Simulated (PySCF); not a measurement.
PySCF input (TPSS/def2-TZVPD):

```python
from pyscf import gto, scf, dft

mol = gto.M(
    atom='''
    Al   -0.08848961    0.15669812    0.36540634
    F    -1.32578174   -0.90602136   -0.15113852
    F     0.07325047    1.39829894   -0.80050560
    F     1.38034959   -0.71861932    0.42383495
    ''',
    basis='def2-tzvpd',
    charge=-1,
    spin=1,
    verbose=4,
)

mf = dft.UKS(mol, xc='tpss').density_fit(auxbasis='def2-universal-jkfit')
mf.grids.level = 3
mf.conv_tol = 1e-9
mf.max_cycle = 100
mf.max_memory = 1500
mf.kernel()
if not mf.converged:
    mf = mf.newton()
    mf.kernel(mf.make_rdm1())
for _ in range(2):
    mo, _, stable, _ = mf.stability(return_status=True)
    if stable:
        break
    mf.kernel(mf.make_rdm1(mo, mf.mo_occ))
mf.analyze()
```

Output:

```
PySCF version 2.14.0

[INPUT] verbose = 4
[INPUT] num. atoms = 4
[INPUT] num. electrons = 41
[INPUT] charge = -1
[INPUT] spin (= nelec alpha-beta = 2S) = 1
[INPUT] symmetry False subgroup None
[INPUT] Mole.unit = angstrom
[INPUT] Symbol           X                Y                Z      unit          X                Y                Z       unit  Magmom
[INPUT]  1 Al    -0.088489610000   0.156698120000   0.365406340000 AA   -0.167221127770   0.296116531034   0.690517906780 Bohr   0.0
[INPUT]  2 F     -1.325781740000  -0.906021360000  -0.151138520000 AA   -2.505364389549  -1.712132233406  -0.285610409672 Bohr   0.0
[INPUT]  3 F      0.073250470000   1.398298940000  -0.800505600000 AA    0.138423326796   2.642402036870  -1.512736345181 Bohr   0.0
[INPUT]  4 F      1.380349590000  -0.718619320000   0.423834950000 AA    2.608482681256  -1.357993702621   0.800931977519 Bohr   0.0

nuclear repulsion = 154.939419039522
number of shells = 57
number of NR pGTOs = 234
number of NR cGTOs = 163
basis = def2-tzvpd
ecp = {}

******** <class 'pyscf.df.df_jk.DFUKS'> ********
method = DFUKS
initial guess = minao
damping factor = 0
level_shift factor = 0
DIIS = <class 'pyscf.scf.diis.CDIIS'>
diis_start_cycle = 1
diis_space = 8
diis_damp = 0
SCF conv_tol = 1e-09
SCF conv_tol_grad = None
SCF max_cycles = 100
direct_scf = False
number electrons alpha = 21  beta = 20
XC library pyscf.dft.libxc version 7.1.2
    S. Lehtola, C. Steigemann, M. J. T. Oliveira, and M. A. L. Marques,  SoftwareX 7, 1–5 (2018)
XC functionals = tpss
    J. Tao, J. P. Perdew, V. N. Staroverov, and G. E. Scuseria,  Phys. Rev. Lett. 91, 146401 (2003)
    J. P. Perdew, J. Tao, V. N. Staroverov, and G. E. Scuseria,  J. Chem. Phys. 120, 6898 (2004)
    J. Tao, J. P. Perdew, V. N. Staroverov, and G. E. Scuseria,  Phys. Rev. Lett. 91, 146401 (2003)
    J. P. Perdew, J. Tao, V. N. Staroverov, and G. E. Scuseria,  J. Chem. Phys. 120, 6898 (2004)
radial grids:
    Treutler-Ahlrichs [JCP 102, 346 (1995); DOI:10.1063/1.469408] (M4) radial grids

becke partition: Becke, JCP 88, 2547 (1988); DOI:10.1063/1.454033
pruning grids: <function nwchem_prune>
grids dens level: 3
symmetrized grids: False
atomic radii adjust function: <function treutler_atomic_radii_adjust>
small_rho_cutoff = 0
Set gradient conv threshold to 3.16228e-05
tot grids = 61968
init E= -542.314581274796
  alpha nocc = 21  HOMO = -0.150092374648999  LUMO = -0.0123007741349042
  beta  nocc = 20  HOMO = -0.469264403630254  LUMO = -0.150092374649006

WARN: HOMO -0.150092374648999 >= LUMO -0.150092374649006

[...]
  beta  nocc = 20  HOMO = -0.125976088975906  LUMO = 0.0660474220544103
  HOMO = 0.0296758466354  LUMO = 0.0660474220544  gap/eV = 0.98972
Extra cycle  E= -542.403532611924  delta_E= -1.52e-11  |g|= 5.19e-06  |ddm|= 3.33e-05
converged SCF energy = -542.403532611924  <S^2> = 0.75081541  2S+1 = 2.0008152
uhf_internal: lowest eigs of H = [0.91806473 0.92140049 0.92628796]
<class 'pyscf.df.df_jk.DFUKS'> wavefunction is stable in the internal stability analysis
**** SCF Summaries ****
Total Energy =                        -542.403532611924447
Nuclear Repulsion Energy =             154.939419039521709
One-electron Energy =                -1074.645934119260119
Two-electron Energy =                  377.302982467813990
Two-electron Coulomb Energy =          427.748741731515850
DFT Exchange-Correlation Energy =      -50.445759263701888
HOMO-LUMO gap [eV] =                     0.989720978882833
**** MO energy ****
                             alpha | beta                alpha | beta
MO #1   energy= -55.4248869390616  | -55.4232088270796  occ= 1 | 1
MO #2   energy= -24.170872360796   | -24.1695461965125  occ= 1 | 1
MO #3   energy= -24.1708515831027  | -24.1695254675755  occ= 1 | 1
MO #4   energy= -24.1708454611117  | -24.1695193145872  occ= 1 | 1
MO #5   energy= -3.78784498105008  | -3.78545681967024  occ= 1 | 1
MO #6   energy= -2.35825762709522  | -2.3545021742176   occ= 1 | 1
MO #7   energy= -2.35628982087969  | -2.35450144502738  occ= 1 | 1
MO #8   energy= -2.35628914152911  | -2.35394807802242  occ= 1 | 1
MO #9   energy= -0.868050540741368 | -0.86543131066882  occ= 1 | 1
MO #10  energy= -0.856956661059004 | -0.85436699870472  occ= 1 | 1
MO #11  energy= -0.856940569869095 | -0.854350914992195 occ= 1 | 1
MO #12  energy= -0.228340276464767 | -0.223373235066986 occ= 1 | 1
MO #13  energy= -0.185606969265988 | -0.18214508671113  occ= 1 | 1
MO #14  energy= -0.185591490378648 | -0.182129435534066 occ= 1 | 1
MO #15  energy= -0.165025843172871 | -0.160310513583774 occ= 1 | 1
MO #16  energy= -0.153326413591888 | -0.151312226422619 occ= 1 | 1
MO #17  energy= -0.153318740510495 | -0.151304326157354 occ= 1 | 1
MO #18  energy= -0.137984354831952 | -0.136172134217277 occ= 1 | 1
MO #19  energy= -0.137974621113577 | -0.136162029256033 occ= 1 | 1
MO #20  energy= -0.126848448860033 | -0.125976088975906 occ= 1 | 1
MO #21  energy= 0.0296758466353779 | 0.0660474220544103 occ= 1 | 0
MO #22  energy= 0.14843413843147   | 0.160580019997445  occ= 0 | 0
MO #23  energy= 0.162280472890355  | 0.173629311187576  occ= 0 | 0
MO #24  energy= 0.16228103539662   | 0.173632106144737  occ= 0 | 0
MO #25  energy= 0.178528677784921  | 0.197932959720946  occ= 0 | 0
MO #26  energy= 0.196577713355546  | 0.206593208637022  occ= 0 | 0
MO #27  energy= 0.196579416085922  | 0.206596668812658  occ= 0 | 0
MO #28  energy= 0.203805617076698  | 0.214136463354479  occ= 0 | 0
MO #29  energy= 0.203806778159633  | 0.21413878295382   occ= 0 | 0
MO #30  energy= 0.212818817084207  | 0.21998286250978   occ= 0 | 0
MO #31  energy= 0.278609086047993  | 0.284376833207832  occ= 0 | 0
MO #32  energy= 0.278613168617645  | 0.296654017987032  occ= 0 | 0
MO #33  energy= 0.280501926338942  | 0.296656014051499  occ= 0 | 0
MO #34  energy= 0.301129104334981  | 0.305494084412982  occ= 0 | 0
MO #35  energy= 0.301129576680564  | 0.309900824674766  occ= 0 | 0
MO #36  energy= 0.304220207570518  | 0.309903965751461  occ= 0 | 0
MO #37  energy= 0.306581462306089  | 0.310307588604022  occ= 0 | 0
MO #38  energy= 0.322116879083069  | 0.330969027786303  occ= 0 | 0
MO #39  energy= 0.322117553900976  | 0.330973302411528  occ= 0 | 0
MO #40  energy= 0.413922570816045  | 0.421193570448448  occ= 0 | 0
MO #41  energy= 0.432007729314055  | 0.437244049691752  occ= 0 | 0
MO #42  energy= 0.43201852395085   | 0.441956779804076  occ= 0 | 0
MO #43  energy= 0.440159684930902  | 0.441967234396951  occ= 0 | 0
MO #44  energy= 0.462363366194906  | 0.465221871276391  occ= 0 | 0
MO #45  energy= 0.465673726760598  | 0.473114296791947  occ= 0 | 0
MO #46  energy= 0.465675660232114  | 0.473117208219294  occ= 0 | 0
MO #47  energy= 0.479800916372588  | 0.488066381240007  occ= 0 | 0
MO #48  energy= 0.479801834022155  | 0.488067834691529  occ= 0 | 0
MO #49  energy= 0.5547258300456    | 0.561209072593378  occ= 0 | 0
MO #50  energy= 0.60173751284171   | 0.605810961739587  occ= 0 | 0
MO #51  energy= 0.601760112099438  | 0.605836120693431  occ= 0 | 0
MO #52  energy= 0.666898382466605  | 0.662934815615675  occ= 0 | 0
MO #53  energy= 0.718926631503156  | 0.716718709034568  occ= 0 | 0
MO #54  energy= 0.718934629137344  | 0.716725864632654  occ= 0 | 0
MO #55  energy= 0.734778330185299  | 0.734207213026453  occ= 0 | 0
MO #56  energy= 0.756041992772627  | 0.757328732823968  occ= 0 | 0
MO #57  energy= 0.756043760668188  | 0.757330172744507  occ= 0 | 0
MO #58  energy= 0.767071408773483  | 0.771025988697522  occ= 0 | 0
MO #59  energy= 0.767076841315444  | 0.771031689016642  occ= 0 | 0
MO #60  energy= 0.776903150844136  | 0.784606776768032  occ= 0 | 0
MO #61  energy= 0.815187727246171  | 0.816561139985571  occ= 0 | 0
MO #62  energy= 0.820759891508831  | 0.822855235478413  occ= 0 | 0
MO #63  energy= 0.830016736456085  | 0.831785058861867  occ= 0 | 0
MO #64  energy= 0.830021252136083  | 0.831788984454461  occ= 0 | 0
MO #65  energy= 0.856794201617967  | 0.860741733282943  occ= 0 | 0
MO #66  energy= 0.856801094109112  | 0.860747115285737  occ= 0 | 0
MO #67  energy= 0.977722131067774  | 0.981179872210218  occ= 0 | 0
MO #68  energy= 0.977773218205087  | 0.986364098352949  occ= 0 | 0
MO #69  energy= 0.983781260105112  | 0.986427708355104  occ= 0 | 0
MO #70  energy= 1.02649418505801   | 1.03569589115755   occ= 0 | 0
MO #71  energy= 1.02651047588395   | 1.03570877364709   occ= 0 | 0
MO #72  energy= 1.04493720634336   | 1.04774881261659   occ= 0 | 0
MO #73  energy= 1.04496752709115   | 1.04776939938065   occ= 0 | 0
MO #74  energy= 1.10179687868874   | 1.09959450690068   occ= 0 | 0
MO #75  energy= 1.11086504354942   | 1.11175981802945   occ= 0 | 0
MO #76  energy= 1.17403515573742   | 1.18029372344908   occ= 0 | 0
MO #77  energy= 1.17405013241461   | 1.18331765552462   occ= 0 | 0
MO #78  energy= 1.18219390879521   | 1.18332906140139   occ= 0 | 0
MO #79  energy= 1.27263116620079   | 1.27630583106335   occ= 0 | 0
MO #80  energy= 1.28456198935243   | 1.28596456656178   occ= 0 | 0
MO #81  energy= 1.28457118166491   | 1.28597099444075   occ= 0 | 0
MO #82  energy= 1.29662733419914   | 1.2995402972026    occ= 0 | 0
MO #83  energy= 1.37050467027864   | 1.37044151705947   occ= 0 | 0
MO #84  energy= 1.37052858654228   | 1.37046511844149   occ= 0 | 0
MO #85  energy= 1.38573665787916   | 1.39101077147604   occ= 0 | 0
MO #86  energy= 1.42643539553272   | 1.43046375696345   occ= 0 | 0
MO #87  energy= 1.42648646038091   | 1.43052052780273   occ= 0 | 0
MO #88  energy= 1.59527448496111   | 1.60216122797224   occ= 0 | 0
MO #89  energy= 1.61266457366842   | 1.61468072962276   occ= 0 | 0
MO #90  energy= 1.61269594857377   | 1.61471090292992   occ= 0 | 0
MO #91  energy= 2.26484479857433   | 2.27128016271261   occ= 0 | 0
MO #92  energy= 2.43654601576515   | 2.43740766973041   occ= 0 | 0
MO #93  energy= 2.43655101859222   | 2.43741303733754   occ= 0 | 0
MO #94  energy= 2.44115243691935   | 2.4436123748185    occ= 0 | 0
MO #95  energy= 2.44116811830642   | 2.44362509751655   occ= 0 | 0
MO #96  energy= 2.44390175408651   | 2.44429303707548   occ= 0 | 0
MO #97  energy= 2.44921679049773   | 2.44962422619993   occ= 0 | 0
MO #98  energy= 2.49907504033062   | 2.50414066696466   occ= 0 | 0
MO #99  energy= 2.49909959409552   | 2.50416428498337   occ= 0 | 0
MO #100 energy= 2.55139893817646   | 2.55493843433026   occ= 0 | 0
MO #101 energy= 2.56839515204748   | 2.57082318559925   occ= 0 | 0
MO #102 energy= 2.56840732584554   | 2.57083296049056   occ= 0 | 0
MO #103 energy= 2.60275100514355   | 2.60707160883176   occ= 0 | 0
MO #104 energy= 2.61732853366129   | 2.61900710107533   occ= 0 | 0
```
